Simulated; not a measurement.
# LiH2+ (triplet): PBE, r2SCAN, PBE0, B3LYP over a scan of the scale of all distances, cc-pVQZ, part 2 of 3

Gaussian basis; cc-pVQZ, all electrons in the functionals.

### 16 r2SCAN, 1.986

File in.yaml:

```yaml
crystal:
  periodic: [false, false, false]
  atoms:
    - {symbol: Li, position_ang: [0.000000, 0.000000, 0.000000]}
    - {symbol: H, position_ang: [0.000000, 0.000000, -4.513465]}
    - {symbol: H, position_ang: [0.000000, 0.000000, 4.513465]}
basis:
  gaussian: {orbitals: cc-pVQZ}
total_charge: 1
magnetization: {spin_polarized: true, initial_magnetization: 2}
hamiltonian: {xc: {name: r2SCAN}}
output: {forces: true}
```

On the command line:

```
dft run in.yaml --threads 1 --pin off --events-out ev --progress --plain --max-ram 2393MiB
```

The program printed:

```text
Functional definition: r2SCAN
  name "r2SCAN"
  cite "Furness, Kaplan, Ning, Perdew & Sun, J. Phys. Chem. Lett. 11, 8208 (2020) doi:10.1021/acs.jpclett.0c02405"
  cite "Furness, Kaplan, Ning, Perdew & Sun, J. Phys. Chem. Lett. 11, 9248 (2020) doi:10.1021/acs.jpclett.0c03077"
  parent r2scan
  parameter k0 = 0.174
  parameter k1 = 0.065
  parameter a1 = 4.9479
  exchange = r2scan_x(k0 = k0, k1 = k1, a1 = a1)
  correlation = r2scan_c
284 factors; their error is unknown
mean field evaluation 1: about -225.2961 eV, gradient 2.6e0 eV
mean field evaluation 2: about -225.3852 eV, gradient 1.8e-1 eV
mean field evaluation 4: about -225.3785 eV, gradient 2.7e-2 eV
mean field evaluation 8: about -225.3785 eV, gradient 7.0e-5 eV
mean field -225.37847861 eV, -8.2825063220 hartree, gradient 1.1e-5 eV, S^2 2.000000; 0 other end points of the search recorded, 0 dependent functions left out
the calculation of the forces begins
reference -225.37850516 eV, -8.2825072974 hartree; 3, 1 occupied and 112, 114 virtual orbitals, 284 factors
Total energy: -225.37850516 eV, -8.2825072974 hartree
Atom 0 at     0.000000     0.000000     0.000000 Å, force    -0.000000    -0.000000     0.000000 eV/Å
Atom 1 at     0.000000     0.000000    -4.513465 Å, force     0.000000     0.000000     0.014872 eV/Å
Atom 2 at     0.000000     0.000000     4.513465 Å, force     0.000000     0.000000    -0.014872 eV/Å
Dipole moment:    -0.000000     0.000000    -0.000000 e Å
```

Run time: 1.5 s. Hardware: 1 thread of Arm Neoverse V2, shared host.

From the report: ⟨S²⟩ of the determinant 2.000 (pure triplet: 2.00).

From 1.000: +5.9 kcal/mol.

### 17 r2SCAN, 2.409

File in.yaml:

```yaml
crystal:
  periodic: [false, false, false]
  atoms:
    - {symbol: Li, position_ang: [0.000000, 0.000000, 0.000000]}
    - {symbol: H, position_ang: [0.000000, 0.000000, -5.474792]}
    - {symbol: H, position_ang: [0.000000, 0.000000, 5.474792]}
basis:
  gaussian: {orbitals: cc-pVQZ}
total_charge: 1
magnetization: {spin_polarized: true, initial_magnetization: 2}
hamiltonian: {xc: {name: r2SCAN}}
output: {forces: true}
```

The command is unchanged.

The program printed:

```text
Functional definition: r2SCAN
  name "r2SCAN"
  cite "Furness, Kaplan, Ning, Perdew & Sun, J. Phys. Chem. Lett. 11, 8208 (2020) doi:10.1021/acs.jpclett.0c02405"
  cite "Furness, Kaplan, Ning, Perdew & Sun, J. Phys. Chem. Lett. 11, 9248 (2020) doi:10.1021/acs.jpclett.0c03077"
  parent r2scan
  parameter k0 = 0.174
  parameter k1 = 0.065
  parameter a1 = 4.9479
  exchange = r2scan_x(k0 = k0, k1 = k1, a1 = a1)
  correlation = r2scan_c
284 factors; their error is unknown
mean field evaluation 1: about -225.2806 eV, gradient 2.6e0 eV
mean field evaluation 2: about -225.3684 eV, gradient 1.8e-1 eV
mean field evaluation 4: about -225.3616 eV, gradient 2.2e-2 eV
mean field evaluation 8: about -225.3617 eV, gradient 2.5e-5 eV
mean field -225.36165069 eV, -8.2818879071 hartree, gradient 2.6e-5 eV, S^2 2.000000; 0 other end points of the search recorded, 0 dependent functions left out
the calculation of the forces begins
reference -225.36168339 eV, -8.2818891091 hartree; 3, 1 occupied and 112, 114 virtual orbitals, 284 factors
Total energy: -225.36168339 eV, -8.2818891091 hartree
Atom 0 at     0.000000     0.000000     0.000000 Å, force     0.000000     0.000000    -0.000000 eV/Å
Atom 1 at     0.000000     0.000000    -5.474792 Å, force    -0.000000    -0.000000     0.004618 eV/Å
Atom 2 at     0.000000     0.000000     5.474792 Å, force    -0.000000    -0.000000    -0.004618 eV/Å
Dipole moment:    -0.000000    -0.000000     0.000000 e Å
```

Run time: 1.4 s. Hardware: 1 thread of Arm Neoverse V2, shared host.

From the report: ⟨S²⟩ of the determinant 2.000 (pure triplet: 2.00).

From 1.000: +6.3 kcal/mol.

### 18 PBE0, 0.875

File in.yaml:

```yaml
crystal:
  periodic: [false, false, false]
  atoms:
    - {symbol: Li, position_ang: [0.000000, 0.000000, 0.000000]}
    - {symbol: H, position_ang: [0.000000, 0.000000, -1.988561]}
    - {symbol: H, position_ang: [0.000000, 0.000000, 1.988561]}
basis:
  gaussian: {orbitals: cc-pVQZ}
total_charge: 1
magnetization: {spin_polarized: true, initial_magnetization: 2}
hamiltonian: {xc: {name: PBE0}}
output: {orbitals: {seedname: orbitals}}
```

Launched as before.

The program printed (excerpt; [...] marks lines left out):

```text
Functional definition: PBE0
  name "PBE0"
  cite "Adamo & Barone, J. Chem. Phys. 110, 6158 (1999) doi:10.1063/1.478522"
  cite "Perdew, Burke & Ernzerhof, Phys. Rev. Lett. 77, 3865 (1996) doi:10.1103/PhysRevLett.77.3865"
  parent pbe
[...]
284 factors; their error is unknown
[...]
mean field -225.16328038 eV, -8.2745979327 hartree, gradient 3.6e-5 eV, S^2 2.000001; 0 other end points of the search recorded, 0 dependent functions left out
reference -225.16331487 eV, -8.2745992001 hartree; 3, 1 occupied and 112, 114 virtual orbitals, 284 factors
Total energy: -225.16331487 eV, -8.2745992001 hartree
```

Run time: 1.1 s. Hardware: 1 thread of Arm Neoverse V2, shared host.

From the report: ⟨S²⟩ of the determinant 2.000 (pure triplet: 2.00).

### 19 PBE0, 1.000

File in.yaml:

```yaml
crystal:
  periodic: [false, false, false]
  atoms:
    - {symbol: Li, position_ang: [0.000000, 0.000000, 0.000000]}
    - {symbol: H, position_ang: [0.000000, 0.000000, -2.272641]}
    - {symbol: H, position_ang: [0.000000, 0.000000, 2.272641]}
basis:
  gaussian: {orbitals: cc-pVQZ}
total_charge: 1
magnetization: {spin_polarized: true, initial_magnetization: 2}
hamiltonian: {xc: {name: PBE0}}
output: {forces: true, orbitals: {seedname: orbitals}}
```

The command is unchanged.

The program printed (excerpt; [...] marks lines left out):

```text
Functional definition: PBE0
  name "PBE0"
  cite "Adamo & Barone, J. Chem. Phys. 110, 6158 (1999) doi:10.1063/1.478522"
  cite "Perdew, Burke & Ernzerhof, Phys. Rev. Lett. 77, 3865 (1996) doi:10.1103/PhysRevLett.77.3865"
  parent pbe
[...]
284 factors; their error is unknown
[...]
mean field -225.20528061 eV, -8.2761414128 hartree, gradient 2.9e-5 eV, S^2 2.000001; 0 other end points of the search recorded, 0 dependent functions left out
[...]
reference -225.20531564 eV, -8.2761427002 hartree; 3, 1 occupied and 112, 114 virtual orbitals, 284 factors
Total energy: -225.20531564 eV, -8.2761427002 hartree
Atom 0 at     0.000000     0.000000     0.000000 Å, force     0.000000    -0.000000    -0.000000 eV/Å
Atom 1 at     0.000000     0.000000    -2.272641 Å, force    -0.000000     0.000000     0.033785 eV/Å
Atom 2 at     0.000000     0.000000     2.272641 Å, force    -0.000000     0.000000    -0.033785 eV/Å
Dipole moment:     0.000000     0.000000    -0.000000 e Å
```

Run time: 1.3 s. Hardware: 1 thread of Arm Neoverse V2, shared host.

From the report: ⟨S²⟩ of the determinant 2.000 (pure triplet: 2.00).

Orbitals, density, ELF and potential are computed afterwards from the orbital file.

Frontier orbitals at PBE0/cc-pVQZ (alpha spin), with the share of their density that lies nearest to each atom:

```csv
orbital,energy (eV),lies on
HOMO,-15.55,"H2, H3 about 46 % each; Li1 7 %"
LUMO,-5.93,"Li1 77 %; H2, H3 about 12 % each"
```

ELF in a plane through or near 3 of the atoms.

Ten even steps from ' ' (0.00) to '@' (1.00):
```
                                                        
                                                        
                                                        
            ..------..            ..--==--..            
          ..==****++--..          --++****==..          
        ::**@@@@@@@@##::        ::##@@@@@@@@**::        
        **@@@@@@@@@@%%::        ::%%@@@@@@@@@@**        
      ..@@@@@@@@@@@@%%::  ++++  ::%%@@@@@@@@@@@@..      
      ::@@@@@@@@@@@@##..==@@@@==..##@@@@@@@@@@@@::      
      --@@@@@@@@@@@@**..++@@@@++..##@@@@@@@@@@@@--      
      --@@@@@@@@@@@@**..++@@@@++..##@@@@@@@@@@@@--      
      ::@@@@@@@@@@@@##..==@@@@==..##@@@@@@@@@@@@::      
      ..%%@@@@@@@@@@%%::  ==++  ::%%@@@@@@@@@@@@..      
        **@@@@@@@@@@%%::        ::%%@@@@@@@@@@**        
        ::**@@@@@@@@##::        ::##@@@@@@@@**::        
          ..==**##**::            ::**##**==..          
            ::--==--..            ..--==--::            
                                                        
                                                        
                                                        
```
The map spans 9.7 Å across and 5.2 Å up, centred on the molecule. Atoms in the plane (x, y in Å): Li1 (0.0, 0.0), H2 (-2.3, 0.0), H3 (2.3, 0.0).

On the surface of density 0.002 e/bohr³ the electrostatic potential runs from 5.03 to 15.56 V.

The spin density lies nearest to H2, H3 about 47 % each; Li1 7 %.

### 20 PBE0, 1.140

File in.yaml:

```yaml
crystal:
  periodic: [false, false, false]
  atoms:
    - {symbol: Li, position_ang: [0.000000, 0.000000, 0.000000]}
    - {symbol: H, position_ang: [0.000000, 0.000000, -2.590811]}
    - {symbol: H, position_ang: [0.000000, 0.000000, 2.590811]}
basis:
  gaussian: {orbitals: cc-pVQZ}
total_charge: 1
magnetization: {spin_polarized: true, initial_magnetization: 2}
hamiltonian: {xc: {name: PBE0}}
output: {orbitals: {seedname: orbitals}}
```

Same command.

The program printed (excerpt; [...] marks lines left out):

```text
Functional definition: PBE0
  name "PBE0"
  cite "Adamo & Barone, J. Chem. Phys. 110, 6158 (1999) doi:10.1063/1.478522"
  cite "Perdew, Burke & Ernzerhof, Phys. Rev. Lett. 77, 3865 (1996) doi:10.1103/PhysRevLett.77.3865"
  parent pbe
[...]
284 factors; their error is unknown
[...]
mean field -225.15257047 eV, -8.2742043509 hartree, gradient 2.4e-5 eV, S^2 2.000000; 0 other end points of the search recorded, 0 dependent functions left out
reference -225.15260709 eV, -8.2742056968 hartree; 3, 1 occupied and 112, 114 virtual orbitals, 284 factors
Total energy: -225.15260709 eV, -8.2742056968 hartree
```

It took 1 s on 1 thread of Arm Neoverse V2, shared host.

From the report: ⟨S²⟩ of the determinant 2.000 (pure triplet: 2.00).

From 1.000: +1.2 kcal/mol.

### 21 PBE0, 1.287

File in.yaml:

```yaml
crystal:
  periodic: [false, false, false]
  atoms:
    - {symbol: Li, position_ang: [0.000000, 0.000000, 0.000000]}
    - {symbol: H, position_ang: [0.000000, 0.000000, -2.924889]}
    - {symbol: H, position_ang: [0.000000, 0.000000, 2.924889]}
basis:
  gaussian: {orbitals: cc-pVQZ}
total_charge: 1
magnetization: {spin_polarized: true, initial_magnetization: 2}
hamiltonian: {xc: {name: PBE0}}
output: {forces: true, orbitals: {seedname: orbitals}}
```

Same command.

The program printed (excerpt; [...] marks lines left out):

```text
Functional definition: PBE0
  name "PBE0"
  cite "Adamo & Barone, J. Chem. Phys. 110, 6158 (1999) doi:10.1063/1.478522"
  cite "Perdew, Burke & Ernzerhof, Phys. Rev. Lett. 77, 3865 (1996) doi:10.1103/PhysRevLett.77.3865"
  parent pbe
[...]
284 factors; their error is unknown
[...]
mean field -225.07945663 eV, -8.2715174669 hartree, gradient 2.0e-5 eV, S^2 2.000000; 0 other end points of the search recorded, 0 dependent functions left out
[...]
reference -225.07949536 eV, -8.2715188902 hartree; 3, 1 occupied and 112, 114 virtual orbitals, 284 factors
Total energy: -225.07949536 eV, -8.2715188902 hartree
Atom 0 at     0.000000     0.000000     0.000000 Å, force     0.000000     0.000000     0.000000 eV/Å
Atom 1 at     0.000000     0.000000    -2.924889 Å, force    -0.000000    -0.000000     0.102842 eV/Å
Atom 2 at     0.000000     0.000000     2.924889 Å, force    -0.000000    -0.000000    -0.102842 eV/Å
Dipole moment:     0.000000     0.000000     0.000000 e Å
```

It took 1.2 s on 1 thread of Arm Neoverse V2, shared host.

From the report: ⟨S²⟩ of the determinant 2.000 (pure triplet: 2.00).

From 1.000: +2.9 kcal/mol.

### 22 PBE0, 1.524

File in.yaml:

```yaml
crystal:
  periodic: [false, false, false]
  atoms:
    - {symbol: Li, position_ang: [0.000000, 0.000000, 0.000000]}
    - {symbol: H, position_ang: [0.000000, 0.000000, -3.463505]}
    - {symbol: H, position_ang: [0.000000, 0.000000, 3.463505]}
basis:
  gaussian: {orbitals: cc-pVQZ}
total_charge: 1
magnetization: {spin_polarized: true, initial_magnetization: 2}
hamiltonian: {xc: {name: PBE0}}
output: {orbitals: {seedname: orbitals}}
```

The command is unchanged.

The program printed (excerpt; [...] marks lines left out):

```text
Functional definition: PBE0
  name "PBE0"
  cite "Adamo & Barone, J. Chem. Phys. 110, 6158 (1999) doi:10.1063/1.478522"
  cite "Perdew, Burke & Ernzerhof, Phys. Rev. Lett. 77, 3865 (1996) doi:10.1103/PhysRevLett.77.3865"
  parent pbe
[...]
284 factors; their error is unknown
[...]
mean field -224.99138418 eV, -8.2682808638 hartree, gradient 2.5e-5 eV, S^2 2.000000; 0 other end points of the search recorded, 0 dependent functions left out
reference -224.99142737 eV, -8.2682824512 hartree; 3, 1 occupied and 112, 114 virtual orbitals, 284 factors
Total energy: -224.99142737 eV, -8.2682824512 hartree
```

It took 0.96 s on 1 thread of Arm Neoverse V2, shared host.

From the report: ⟨S²⟩ of the determinant 2.000 (pure triplet: 2.00).

From 1.000: +4.9 kcal/mol.

### 23 PBE0, 1.731

File in.yaml:

```yaml
crystal:
  periodic: [false, false, false]
  atoms:
    - {symbol: Li, position_ang: [0.000000, 0.000000, 0.000000]}
    - {symbol: H, position_ang: [0.000000, 0.000000, -3.933942]}
    - {symbol: H, position_ang: [0.000000, 0.000000, 3.933942]}
basis:
  gaussian: {orbitals: cc-pVQZ}
total_charge: 1
magnetization: {spin_polarized: true, initial_magnetization: 2}
hamiltonian: {xc: {name: PBE0}}
output: {orbitals: {seedname: orbitals}}
```

The command is unchanged.

The program printed (excerpt; [...] marks lines left out):

```text
Functional definition: PBE0
  name "PBE0"
  cite "Adamo & Barone, J. Chem. Phys. 110, 6158 (1999) doi:10.1063/1.478522"
  cite "Perdew, Burke & Ernzerhof, Phys. Rev. Lett. 77, 3865 (1996) doi:10.1103/PhysRevLett.77.3865"
  parent pbe
[...]
284 factors; their error is unknown
[...]
mean field -224.94785950 eV, -8.2666813616 hartree, gradient 1.9e-5 eV, S^2 2.000000; 0 other end points of the search recorded, 0 dependent functions left out
reference -224.94790712 eV, -8.2666831114 hartree; 3, 1 occupied and 112, 114 virtual orbitals, 284 factors
Total energy: -224.94790712 eV, -8.2666831114 hartree
```

Wall time 0.93 s (1 thread of Arm Neoverse V2, shared host).

From the report: ⟨S²⟩ of the determinant 2.000 (pure triplet: 2.00).

From 1.000: +5.9 kcal/mol.

### 24 PBE0, 1.986

File in.yaml:

```yaml
crystal:
  periodic: [false, false, false]
  atoms:
    - {symbol: Li, position_ang: [0.000000, 0.000000, 0.000000]}
    - {symbol: H, position_ang: [0.000000, 0.000000, -4.513465]}
    - {symbol: H, position_ang: [0.000000, 0.000000, 4.513465]}
basis:
  gaussian: {orbitals: cc-pVQZ}
total_charge: 1
magnetization: {spin_polarized: true, initial_magnetization: 2}
hamiltonian: {xc: {name: PBE0}}
output: {forces: true, orbitals: {seedname: orbitals}}
```

Same command.

The program printed (excerpt; [...] marks lines left out):

```text
Functional definition: PBE0
  name "PBE0"
  cite "Adamo & Barone, J. Chem. Phys. 110, 6158 (1999) doi:10.1063/1.478522"
  cite "Perdew, Burke & Ernzerhof, Phys. Rev. Lett. 77, 3865 (1996) doi:10.1103/PhysRevLett.77.3865"
  parent pbe
[...]
284 factors; their error is unknown
[...]
mean field -224.91972325 eV, -8.2656473733 hartree, gradient 1.9e-5 eV, S^2 2.000000; 0 other end points of the search recorded, 0 dependent functions left out
[...]
reference -224.91977852 eV, -8.2656494044 hartree; 3, 1 occupied and 112, 114 virtual orbitals, 284 factors
Total energy: -224.91977852 eV, -8.2656494044 hartree
Atom 0 at     0.000000     0.000000     0.000000 Å, force    -0.000000    -0.000000    -0.000000 eV/Å
Atom 1 at     0.000000     0.000000    -4.513465 Å, force     0.000000     0.000000     0.016648 eV/Å
Atom 2 at     0.000000     0.000000     4.513465 Å, force     0.000000     0.000000    -0.016648 eV/Å
Dipole moment:    -0.000000     0.000000     0.000000 e Å
```

Wall time 1.1 s (1 thread of Arm Neoverse V2, shared host).

From the report: ⟨S²⟩ of the determinant 2.000 (pure triplet: 2.00).

From 1.000: +6.6 kcal/mol.

Orbitals, density, ELF and potential are computed afterwards from the orbital file.

Frontier orbitals at PBE0/cc-pVQZ (alpha spin), with the share of their density that lies nearest to each atom:

```csv
orbital,energy (eV),lies on
HOMO-1,-12.34,"H2, H3 about 50 % each"
HOMO,-12.34,"H2, H3 about 50 % each"
LUMO,-6.55,Li1 94 %
```

ELF in a plane through or near 3 of the atoms.

Ten even steps from '0' (0.00) to '9' (1.00):
```
0000000000000000000000000000
0000000000000000000000000000
0000000000000000000000000000
0000352000000000000002530000
0001675200000000000025761000
0006999700000000000079996000
0019999920000550000299999100
0039999950004995000599999300
0069999970007997000899999500
0079999980009999000899999600
0079999980009999000899999600
0069999970008997000899999500
0039999950004994000599999300
0019999920000440000299999100
0006999700000000000079996000
0001685200000000000025861000
0000343000000000000003430000
0000000000000000000000000000
0000000000000000000000000000
0000000000000000000000000000
```
The map spans 14.2 Å across and 5.2 Å up, centred on the molecule. Atoms in the plane (x, y in Å): Li1 (0.0, 0.0), H2 (-4.5, 0.0), H3 (4.5, 0.0).

log10 of the density (e/Å³) in the same plane.

Values, 10 rows by 14 columns:
```
-4.0 -4.0 -3.9 -3.9 -4.0 -4.0 -4.0 -4.0 -4.0 -4.0 -4.0 -3.8 -4.0 -4.0
-4.0 -3.8 -3.0 -3.0 -3.6 -4.0 -4.0 -4.0 -4.0 -4.0 -3.2 -2.9 -3.3 -4.0
-4.0 -3.3 -2.3 -2.3 -3.1 -4.0 -4.0 -4.0 -4.0 -3.6 -2.6 -2.2 -2.7 -3.8
-4.0 -2.7 -1.4 -1.5 -2.6 -3.6 -2.9 -2.2 -4.0 -3.2 -1.9 -1.3 -2.0 -3.3
-3.9 -2.4 -0.6 -0.8 -2.2 -3.4 -1.4  0.0 -3.3 -3.0 -1.4 -0.3 -1.4 -3.0
-3.9 -2.3 -0.4 -0.6 -2.2 -3.4 -1.0  0.7 -3.1 -2.9 -1.3  0.0 -1.3 -3.0
-4.0 -2.5 -1.0 -1.1 -2.4 -3.5 -2.1 -1.1 -3.6 -3.1 -1.6 -0.8 -1.7 -3.1
-4.0 -3.0 -1.8 -1.9 -2.8 -3.8 -3.7 -3.2 -4.0 -3.4 -2.2 -1.7 -2.3 -3.5
-4.0 -3.4 -2.5 -2.6 -3.3 -4.0 -4.0 -4.0 -4.0 -3.8 -2.8 -2.4 -2.9 -3.9
-4.0 -4.0 -3.4 -3.5 -4.0 -4.0 -4.0 -4.0 -4.0 -4.0 -3.6 -3.4 -3.7 -4.0
```
The map spans 14.2 Å across and 5.2 Å up, centred on the molecule. Atoms in the plane (x, y in Å): Li1 (0.0, 0.0), H2 (-4.5, 0.0), H3 (4.5, 0.0).

On the surface of density 0.002 e/bohr³ the electrostatic potential runs from 2.90 to 16.54 V.

The spin density lies nearest to H2, H3 about 50 % each.

### 25 PBE0, 2.409

in.yaml: that of step 24 with these lines changed.

```diff
@@ -4,4 +4,4 @@
     - {symbol: Li, position_ang: [0.000000, 0.000000, 0.000000]}
-    - {symbol: H, position_ang: [0.000000, 0.000000, -4.513465]}
-    - {symbol: H, position_ang: [0.000000, 0.000000, 4.513465]}
+    - {symbol: H, position_ang: [0.000000, 0.000000, -5.474792]}
+    - {symbol: H, position_ang: [0.000000, 0.000000, 5.474792]}
 basis:
```

Same command.

The program printed (excerpt; [...] marks lines left out):

```text
Functional definition: PBE0
  name "PBE0"
  cite "Adamo & Barone, J. Chem. Phys. 110, 6158 (1999) doi:10.1063/1.478522"
  cite "Perdew, Burke & Ernzerhof, Phys. Rev. Lett. 77, 3865 (1996) doi:10.1103/PhysRevLett.77.3865"
  parent pbe
[...]
284 factors; their error is unknown
[...]
mean field -224.90096812 eV, -8.2649581350 hartree, gradient 4.2e-6 eV, S^2 2.000000; 0 other end points of the search recorded, 0 dependent functions left out
[...]
reference -224.90103655 eV, -8.2649606498 hartree; 3, 1 occupied and 112, 114 virtual orbitals, 284 factors
Total energy: -224.90103655 eV, -8.2649606498 hartree
Atom 0 at     0.000000     0.000000     0.000000 Å, force    -0.000000     0.000000    -0.000000 eV/Å
Atom 1 at     0.000000     0.000000    -5.474792 Å, force     0.000000    -0.000000     0.005113 eV/Å
Atom 2 at     0.000000     0.000000     5.474792 Å, force     0.000000    -0.000000    -0.005113 eV/Å
Dipole moment:    -0.000000    -0.000000     0.000000 e Å
```

It took 0.96 s on 1 thread of Arm Neoverse V2, shared host.

From the report: ⟨S²⟩ of the determinant 2.000 (pure triplet: 2.00).

From 1.000: +7.0 kcal/mol.

### 26 B3LYP, 0.875

File in.yaml:

```yaml
crystal:
  periodic: [false, false, false]
  atoms:
    - {symbol: Li, position_ang: [0.000000, 0.000000, 0.000000]}
    - {symbol: H, position_ang: [0.000000, 0.000000, -1.988561]}
    - {symbol: H, position_ang: [0.000000, 0.000000, 1.988561]}
basis:
  gaussian: {orbitals: cc-pVQZ}
total_charge: 1
magnetization: {spin_polarized: true, initial_magnetization: 2}
hamiltonian: {xc: {name: B3LYP}}
```

The command is unchanged.

The program printed (excerpt; [...] marks lines left out):

```text
Functional definition: B3LYP
  name "B3LYP"
  cite "Stephens, Devlin, Chabalowski & Frisch, J. Phys. Chem. 98, 11623 (1994) doi:10.1021/j100096a001"
  cite "Becke, Phys. Rev. A 38, 3098 (1988) doi:10.1103/PhysRevA.38.3098"
  cite "Lee, Yang & Parr, Phys. Rev. B 37, 785 (1988) doi:10.1103/PhysRevB.37.785"
  cite "Vosko, Wilk & Nusair, Can. J. Phys. 58, 1200 (1980) doi:10.1139/p80-159"
[...]
284 factors; their error is unknown
[...]
mean field -225.88865385 eV, -8.3012549163 hartree, gradient 3.1e-5 eV, S^2 2.000005; 0 other end points of the search recorded, 0 dependent functions left out
reference -225.88889269 eV, -8.3012636933 hartree; 3, 1 occupied and 112, 114 virtual orbitals, 284 factors
Total energy: -225.88889269 eV, -8.3012636933 hartree
```

It took 1.1 s on 1 thread of Arm Neoverse V2, shared host.

From the report: ⟨S²⟩ of the determinant 2.000 (pure triplet: 2.00).

(Continued in part 3 of 3.)
